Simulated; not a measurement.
# AlF (triplet): one geometry, many settings

Aim: run AlF (triplet) at one geometry under a spread of methods and options, and see what each costs and gives.

Computed with an electronic-structure code, Gaussian basis. Level: the settings change from run to run.

24 further runs of the same task are left out: 9 for a known fault of the program, 5 that didn't finish, 10 set aside as unsound or not needed.

### 1 What is computed

The geometry is a PBE0/def2-TZVPD stationary point (not a proven minimum) of the parent state, kept for this charge and spin.

2 atoms, charge 0, spin multiplicity 3.

Atoms are counted from 1 here; the program's logs count them from 0.

Bond lengths: Al1–F2 1.719 Å.

### 2 MRCISD+Q(relaxed)(2,4)/def2-SVP

File in.yaml:

```yaml
crystal:
  periodic: [false, false, false]
  atoms:
    - {symbol: Al, position_ang: [0.000000, 0.000000, 0.000000]}
    - {symbol: F, position_ang: [0.000000, 0.000000, 1.719000]}
basis:
  gaussian: {orbitals: def2-SVP}
magnetization: {spin_polarized: false, initial_magnetization: 2}
correlation: {method: fic_mrcisd_q_relaxed, electrons: valence, active_space: {window: {electrons: 2, orbitals: 4}}}
```

The run is started by

```bash
$ dft run in.yaml --threads 1 --pin off --events-out ev --progress --plain --max-ram 2393MiB
```

The log of the run (excerpt; [...] marks lines left out):

```text
Functional definition: HF
  name "HF"
  cite "Fock, Z. Phys. 61, 126 (1930) doi:10.1007/BF01340294"
  parent pbe
[...]
286 factors; integrals over basis functions are off by at most 7.4e-4 eV
[...]
mean field -9283.55308652 eV, -341.1642833112 hartree, gradient 9.3e-6 eV, S^2 2.000000; 2 other end points of the search recorded, 0 dependent functions left out
reference -9283.55308652 eV, -341.1642833112 hartree; 12, 10 occupied and 20, 22 virtual orbitals, 286 factors
state -9283.59770706 eV, -341.1659230858 hartree
contracted CI cycle   1: correlation 0.00000000 eV, 0.0000000000 hartree, residual 2.87e1 eV
contracted CI cycle   2: correlation -5.44243684 eV, -0.2000058650 hartree, residual 3.61e0 eV
contracted CI cycle   3: correlation -5.59117271 eV, -0.2054718072 hartree, residual 1.23e0 eV
contracted CI cycle   4: correlation -5.61099332 eV, -0.2062002011 hartree, residual 3.72e-1 eV
contracted CI cycle   5: correlation -5.61294337 eV, -0.2062718641 hartree, residual 1.19e-1 eV
contracted CI cycle   6: correlation -5.61313848 eV, -0.2062790345 hartree, residual 4.06e-2 eV
contracted CI cycle   7: correlation -5.61316317 eV, -0.2062799418 hartree, residual 1.32e-2 eV
contracted CI cycle   8: correlation -5.61316551 eV, -0.2062800276 hartree, residual 3.37e-3 eV
contracted CI cycle   9: correlation -5.61316571 eV, -0.2062800350 hartree, residual 1.46e-3 eV
contracted CI cycle  10: correlation -5.61316574 eV, -0.2062800361 hartree, residual 4.01e-4 eV
state -9283.59770706 eV, -341.1659230858 hartree; corrected -9289.50092341 eV, -341.3828622855 hartree
Total energy: -9289.50092341 eV, -341.3828622855 hartree
```

Wall time 0.93 s (1 thread of Arm Neoverse V2, shared host).

From the report: 8 determinants; active occupations 1.00, 1.00, 0.00, 0.00.

### 3 CCSD/cc-pVDZ

File in.yaml:

```yaml
crystal:
  periodic: [false, false, false]
  atoms:
    - {symbol: Al, position_ang: [0.000000, 0.000000, 0.000000]}
    - {symbol: F, position_ang: [0.000000, 0.000000, 1.719000]}
basis:
  gaussian: {orbitals: cc-pVDZ}
magnetization: {spin_polarized: false, initial_magnetization: 2}
hamiltonian: {xc: {name: r2SCAN}}
correlation: {method: ccsd, electrons: all}
accuracy: high
scf: {omitted_lower_state_checks: [cluster_reference]}
```

Launched as before.

The log of the run (excerpt; [...] marks lines left out):

```text
Functional definition: r2SCAN
  name "r2SCAN"
  cite "Furness, Kaplan, Ning, Perdew & Sun, J. Phys. Chem. Lett. 11, 8208 (2020) doi:10.1021/acs.jpclett.0c02405"
  cite "Furness, Kaplan, Ning, Perdew & Sun, J. Phys. Chem. Lett. 11, 9248 (2020) doi:10.1021/acs.jpclett.0c03077"
  parent r2scan
[...]
582 factors; integrals over basis functions are off by at most 2.6e-9 eV
[...]
mean field -9310.24420585 eV, -342.1451638547 hartree, gradient 1.5e-9 eV, S^2 2.000000; 2 other end points of the search recorded, 0 dependent functions left out
reference -9287.75288523 eV, -341.3186230673 hartree; 12, 10 occupied and 20, 22 virtual orbitals, 582 factors
second order -6.38091116 eV of doubles, -0.29459277 eV of singles
cycle   1  -6.16436839 eV  change    5.0e-1 eV  update   9.6e-2
[...]
cycle  21  -6.42783534 eV  change  -3.6e-10 eV  update   1.3e-9
Total energy: -9294.18072057 eV, -341.5548416589 hartree
Checks for a lower state left out: cluster_reference
```

Run time: 7 s. Hardware: 1 thread of Arm Neoverse V2, shared host.

From the report: correlation -6.4278 eV; T1 0.011; largest double amplitude 0.04. The orbitals are Kohn-Sham ones, so correlation energy and T1 don't compare with those on Hartree-Fock orbitals.

### 4 MP2 on UHF/cc-pVDZ

File in.yaml:

```yaml
crystal:
  periodic: [false, false, false]
  atoms:
    - {symbol: Al, position_ang: [0.000000, 0.000000, 0.000000]}
    - {symbol: F, position_ang: [0.000000, 0.000000, 1.719000]}
basis:
  gaussian: {orbitals: cc-pVDZ}
magnetization: {spin_polarized: true, initial_magnetization: 2}
correlation: {method: mp2, electrons: valence}
accuracy: high
```

The command is unchanged.

The log of the run:

```text
Functional definition: HF
  name "HF"
  cite "Fock, Z. Phys. 61, 126 (1930) doi:10.1007/BF01340294"
  parent pbe
  exchange = exact_x
  correlation = 0
582 factors; integrals over basis functions are off by at most 2.6e-9 eV
mean field evaluation 1: about -9286.0625 eV, gradient 1.8e1 eV
mean field evaluation 2: about -9286.1055 eV, gradient 1.8e1 eV
mean field evaluation 4: about -9287.9746 eV, gradient 2.4e0 eV
mean field evaluation 8: about -9288.1211 eV, gradient 1.4e-1 eV
mean field evaluation 16: about -9288.1215 eV, gradient 1.0e-6 eV
mean field evaluation 32: about -9288.1247 eV, gradient 4.4e-1 eV
mean field -9288.12151430 eV, -341.3321699356 hartree, gradient 4.1e-8 eV, S^2 2.001321; 2 other end points of the search recorded, 0 dependent functions left out
6 core orbitals not correlated: weight in the atoms' cores, before any rotation towards them, 1.000 or more for the frozen orbitals, at most 0.000 for the correlated occupied ones
reference -9288.12151430 eV, -341.3321699356 hartree; 6, 4 occupied and 20, 22 virtual orbitals, 582 factors
second order -5.81615996 eV of doubles, -0.00000000 eV of singles
Total energy: -9293.93767426 eV, -341.5459098719 hartree
```

Run time: 0.33 s. Hardware: 1 thread of Arm Neoverse V2, shared host.

From the report: ⟨S²⟩ of the determinant 2.001 (pure triplet: 2.00).

### 5 HF/STO-3G

File in.yaml:

```yaml
crystal:
  periodic: [false, false, false]
  atoms:
    - {symbol: Al, position_ang: [0.000000, 0.000000, 0.000000]}
    - {symbol: F, position_ang: [0.000000, 0.000000, 1.719000]}
basis:
  gaussian: {orbitals: STO-3G}
magnetization: {spin_polarized: true, initial_magnetization: 2}
hamiltonian: {xc: hf}
output: {forces: true, orbitals: {seedname: orbitals}}
```

Same command.

The log of the run:

```text
Functional definition: HF
  name "HF"
  cite "Fock, Z. Phys. 61, 126 (1930) doi:10.1007/BF01340294"
  parent pbe
  exchange = exact_x
  correlation = 0
162 factors; integrals over basis functions are off by at most 2.6e-5 eV
mean field evaluation 1: about -9166.0184 eV, gradient 9.4e0 eV
mean field evaluation 2: about -9166.0471 eV, gradient 9.4e0 eV
mean field evaluation 4: about -9167.1898 eV, gradient 1.3e0 eV
mean field evaluation 8: about -9167.2435 eV, gradient 1.1e-4 eV
mean field evaluation 16: about -9167.0759 eV, gradient 2.8e0 eV
mean field -9167.24278930 eV, -336.8899587266 hartree, gradient 1.7e-5 eV, S^2 2.006398; 0 other end points of the search recorded, 0 dependent functions left out
the calculation of the forces begins
reference -9167.24278930 eV, -336.8899587266 hartree; 12, 10 occupied and 2, 4 virtual orbitals, 162 factors
Total energy: -9167.24278930 eV, -336.8899587266 hartree
Atom 0 at     0.000000     0.000000     0.000000 Å, force     0.000000     0.000000     1.505046 eV/Å
Atom 1 at     0.000000     0.000000     1.719000 Å, force    -0.000000    -0.000000    -1.505046 eV/Å
Dipole moment:    -0.000000     0.000000    -0.589044 e Å
```

Run time: 0.09 s. Hardware: 1 thread of Arm Neoverse V2, shared host.

From the report: ⟨S²⟩ of the determinant 2.006 (pure triplet: 2.00).

### 6 BCCD(T) on UHF/STO-3G

in.yaml, as its differences from that of step 5:

```diff
@@ -8,3 +8,2 @@
 magnetization: {spin_polarized: true, initial_magnetization: 2}
-hamiltonian: {xc: hf}
-output: {forces: true, orbitals: {seedname: orbitals}}
+correlation: {method: bccd_t, electrons: outside_noble_gas, diis_vectors: 12}
```

The command is unchanged.

The log of the run (excerpt; [...] marks lines left out):

```text
Functional definition: HF
  name "HF"
  cite "Fock, Z. Phys. 61, 126 (1930) doi:10.1007/BF01340294"
  parent pbe
[...]
162 factors; integrals over basis functions are off by at most 2.6e-5 eV
[...]
mean field -9167.24278930 eV, -336.8899587266 hartree, gradient 2.7e-6 eV, S^2 2.006398; 6 other end points of the search recorded, 0 dependent functions left out
determinant -9167.24278930 eV, -336.8899587266 hartree, with singles and doubles -9168.19859674 eV, -336.9250840020 hartree
determinant -9164.27712357 eV, -336.7809725211 hartree, with singles and doubles -9164.96311631 eV, -336.8061822893 hartree
determinant -9164.15945158 eV, -336.7766481552 hartree, with singles and doubles -9164.85881932 eV, -336.8023494454 hartree
6 core orbitals not correlated: weight in the atoms' cores, before any rotation towards them, 1.000 or more for the frozen orbitals, at most 0.000 for the correlated occupied ones
reference -9167.24278930 eV, -336.8899587266 hartree; 6, 4 occupied and 2, 4 virtual orbitals, 162 factors
second order -0.69995495 eV of doubles, -0.00000000 eV of singles
cycle   1  -0.93402866 eV  change    2.2e-2 eV  update   1.5e-2
[...]
cycle   8  -0.92249530 eV  change    7.0e-6 eV  update   9.0e-6
perturbative correction -0.11525065 eV, -0.0042353834 hartree
Total energy: -9168.28053526 eV, -336.9280951870 hartree
```

It took 0.39 s on 1 thread of Arm Neoverse V2, shared host.

From the report: ⟨S²⟩ of the determinant 2.006 (pure triplet: 2.00); correlation -1.0377 eV; largest double amplitude 0.07.

### 7 CCSD on ROHF/STO-3G

File in.yaml:

```yaml
crystal:
  periodic: [false, false, false]
  atoms:
    - {symbol: Al, position_ang: [0.000000, 0.000000, 0.000000]}
    - {symbol: F, position_ang: [0.000000, 0.000000, 1.719000]}
basis:
  gaussian: {orbitals: STO-3G}
magnetization: {spin_polarized: false, initial_magnetization: 2}
correlation: {method: ccsd, electrons: outside_noble_gas}
```

Launched as before.

The log of the run (excerpt; [...] marks lines left out):

```text
Functional definition: HF
  name "HF"
  cite "Fock, Z. Phys. 61, 126 (1930) doi:10.1007/BF01340294"
  parent pbe
[...]
162 factors; integrals over basis functions are off by at most 2.6e-5 eV
[...]
mean field -9167.21027831 eV, -336.8887639694 hartree, gradient 1.1e-6 eV, S^2 2.000000; 8 other end points of the search recorded, 0 dependent functions left out
[...]
determinant -9167.21027831 eV, -336.8887639694 hartree, with singles and doubles -9168.19314462 eV, -336.9248836402 hartree
determinant -9164.25354697 eV, -336.7801060971 hartree, with singles and doubles -9164.96334168 eV, -336.8061905715 hartree
determinant -9164.13605000 eV, -336.7757881631 hartree, with singles and doubles -9164.85876740 eV, -336.8023475376 hartree
6 core orbitals not correlated: weight in the atoms' cores, before any rotation towards them, 1.000 or more for the frozen orbitals, at most 0.000 for the correlated occupied ones
reference -9167.21027831 eV, -336.8887639694 hartree; 6, 4 occupied and 2, 4 virtual orbitals, 162 factors
second order -0.71687809 eV of doubles, -0.01185635 eV of singles
cycle   1  -0.98307165 eV  change   -2.1e-4 eV  update   8.0e-4
[...]
cycle   7  -0.98369469 eV  change   -4.7e-6 eV  update   3.6e-6
Total energy: -9168.19397299 eV, -336.9249140825 hartree
```

Run time: 0.27 s. Hardware: 1 thread of Arm Neoverse V2, shared host.

From the report: correlation -0.9837 eV; T1 0.028; largest double amplitude 0.09.

### 8 CASSCF(6,7)/def2-mTZVP

File in.yaml:

```yaml
crystal:
  periodic: [false, false, false]
  atoms:
    - {symbol: Al, position_ang: [0.000000, 0.000000, 0.000000]}
    - {symbol: F, position_ang: [0.000000, 0.000000, 1.719000]}
basis:
  gaussian: {orbitals: def2-mTZVP}
magnetization: {spin_polarized: false, initial_magnetization: 2}
correlation: {active_space: {window: {electrons: 6, orbitals: 7}, states: [{multiplicity: 3, weights: [1, 1, 0.5]}, {multiplicity: 5, weights: [1]}]}}
accuracy: high
output: {forces: true}
```

Launched as before.

The log of the run (excerpt; [...] marks lines left out):

```text
Functional definition: HF
  name "HF"
  cite "Fock, Z. Phys. 61, 126 (1930) doi:10.1007/BF01340294"
  parent pbe
[...]
646 factors; integrals over basis functions are off by at most 3.8e-9 eV
[...]
mean field -9289.21409667 eV, -341.3723215970 hartree, gradient 6.1e-8 eV, S^2 2.000000; 2 other end points of the search recorded, 0 dependent functions left out
reference -9289.21409667 eV, -341.3723215970 hartree; 12, 10 occupied and 29, 31 virtual orbitals, 646 factors
state -9290.53446461 eV, -341.4208442240 hartree
state -9290.39763079 eV, -341.4158156740 hartree
state -9284.92813745 eV, -341.2148155008 hartree
state -9283.10362120 eV, -341.1477657655 hartree
the orbitals are reached from those of the next higher spin: the first search ends at -9287.24513498 eV, -341.2999635896 hartree
[...]
Total energy: -9287.57136724 eV, -341.3119524039 hartree
Atom 0 at     0.000000     0.000000     0.000000 Å, force    -0.000000    -0.000000    -1.005174 eV/Å
Atom 1 at     0.000000     0.000000     1.719000 Å, force     0.000000     0.000000     1.005174 eV/Å
Dipole moment:    -0.000000     0.000000    -0.277826 e Å
```

It took 13 s on 1 thread of Arm Neoverse V2, shared host.

From the report: 1,225 determinants; active occupations (of the averaged states) 1.97, 1.68, 0.90, 0.71, 0.70, 0.02, 0.02.

### 9 CCSD(T) on UHF/cc-pVDZ

File in.yaml:

```yaml
crystal:
  periodic: [false, false, false]
  atoms:
    - {symbol: Al, position_ang: [0.000000, 0.000000, 0.000000]}
    - {symbol: F, position_ang: [0.000000, 0.000000, 1.719000]}
basis:
  gaussian: {orbitals: cc-pVDZ}
magnetization: {spin_polarized: true, initial_magnetization: 2}
correlation: {method: ccsd_t, electrons: outside_noble_gas}
output: {forces: true}
```

Launched as before.

The log of the run (excerpt; [...] marks lines left out):

```text
Functional definition: HF
  name "HF"
  cite "Fock, Z. Phys. 61, 126 (1930) doi:10.1007/BF01340294"
  parent pbe
[...]
311 factors; integrals over basis functions are off by at most 9.2e-4 eV
[...]
mean field -9288.12135948 eV, -341.3321642460 hartree, gradient 2.3e-6 eV, S^2 2.001321; 3 other end points of the search recorded, 0 dependent functions left out
determinant -9288.12135948 eV, -341.3321642460 hartree, with singles and doubles -9294.04158433 eV, -341.5497284965 hartree
determinant -9285.22519676 eV, -341.2257322292 hartree, with singles and doubles -9291.39020507 eV, -341.4522921060 hartree
6 core orbitals not correlated: weight in the atoms' cores, before any rotation towards them, 1.000 or more for the frozen orbitals, at most 0.000 for the correlated occupied ones
reference -9288.12135948 eV, -341.3321642460 hartree; 6, 4 occupied and 20, 22 virtual orbitals, 311 factors
second order -5.81615105 eV of doubles, -0.00000000 eV of singles
cycle   1  -5.92096966 eV  change   -7.4e-4 eV  update   7.5e-4
[...]
cycle   8  -5.92125457 eV  change    4.1e-6 eV  update   9.7e-7
perturbative correction -0.10488998 eV, -0.0038546355 hartree
[...]
Total energy: -9294.14750402 eV, -341.5536209734 hartree
Atom 0 at     0.000000     0.000000     0.000000 Å, force     0.000000     0.000000     0.201433 eV/Å
Atom 1 at     0.000000     0.000000     1.719000 Å, force     0.000000     0.000000    -0.201433 eV/Å
Dipole moment:    -0.000000    -0.000000    -0.486548 e Å
```

It took 1.1 s on 1 thread of Arm Neoverse V2, shared host.

From the report: ⟨S²⟩ of the determinant 2.001 (pure triplet: 2.00); correlation -6.0261 eV; T1 0.020; largest double amplitude 0.04.

### 10 CASSCF(2,8)/def2-SVP

File in.yaml:

```yaml
crystal:
  periodic: [false, false, false]
  atoms:
    - {symbol: Al, position_ang: [0.000000, 0.000000, 0.000000]}
    - {symbol: F, position_ang: [0.000000, 0.000000, 1.719000]}
basis:
  gaussian: {orbitals: def2-SVP}
magnetization: {spin_polarized: false, initial_magnetization: 2}
correlation: {active_space: {window: {electrons: 2, orbitals: 8}}}
accuracy: high
output: {forces: true}
```

Same command.

The log of the run (excerpt; [...] marks lines left out):

```text
Functional definition: HF
  name "HF"
  cite "Fock, Z. Phys. 61, 126 (1930) doi:10.1007/BF01340294"
  parent pbe
[...]
519 factors; integrals over basis functions are off by at most 3.9e-9 eV
[...]
mean field -9283.55318534 eV, -341.1642869431 hartree, gradient 1.9e-8 eV, S^2 2.000000; 2 other end points of the search recorded, 0 dependent functions left out
reference -9283.55318534 eV, -341.1642869431 hartree; 12, 10 occupied and 20, 22 virtual orbitals, 519 factors
state -9283.63746302 eV, -341.1673840905 hartree
[...]
Total energy: -9283.63746302 eV, -341.1673840905 hartree
Atom 0 at     0.000000     0.000000     0.000000 Å, force     0.000000    -0.000000     1.497974 eV/Å
Atom 1 at     0.000000     0.000000     1.719000 Å, force    -0.000000     0.000000    -1.497974 eV/Å
Dipole moment:    -0.000000    -0.000000    -0.640874 e Å
```

It took 2 s on 1 thread of Arm Neoverse V2, shared host.

From the report: 64 determinants; active occupations 1.00, 1.00, 0.00, 0.00, 0.00, 0.00, 0.00, 0.00.

### 11 All runs side by side

| level | correlated | functions | energy (eV) | time |
| --- | --- | --- | --- | --- |
| MRCISD+Q(relaxed)(2,4)/def2-SVP | valence | 32 | -9289.5009 | 0.93 s |
| CCSD/cc-pVDZ (on r2SCAN orbitals) | all | 32 | -9294.1807 | 7 s |
| MP2 on UHF/cc-pVDZ | valence | 32 | -9293.9377 | 0.33 s |
| HF/STO-3G |  | 14 | -9167.2428 | 0.09 s |
| BCCD(T) on UHF/STO-3G | outside noble gas | 14 | -9168.2805 | 0.39 s |
| CCSD on ROHF/STO-3G | outside noble gas | 14 | -9168.1940 | 0.27 s |
| CASSCF(6,7)/def2-mTZVP (mean of several states) |  | 41 | -9287.5714 | 13 s |
| CCSD(T) on UHF/cc-pVDZ | outside noble gas | 32 | -9294.1475 | 1.1 s |
| CASSCF(2,8)/def2-SVP |  | 32 | -9283.6375 | 2 s |

### 12 Results

| quantity | value |
| --- | --- |
| runs | 9 |
| quickest | HF/STO-3G, 0.09 s |
| slowest | CASSCF(6,7)/def2-mTZVP (mean of several states), 13 s |

**Reading.** Total energies in different bases, with other cores or another treatment of relativity can't be set against each other. CASSCF(6,7)/def2-mTZVP (mean of several states) took 139 times as long as HF/STO-3G; the jobs differ in more than the method.
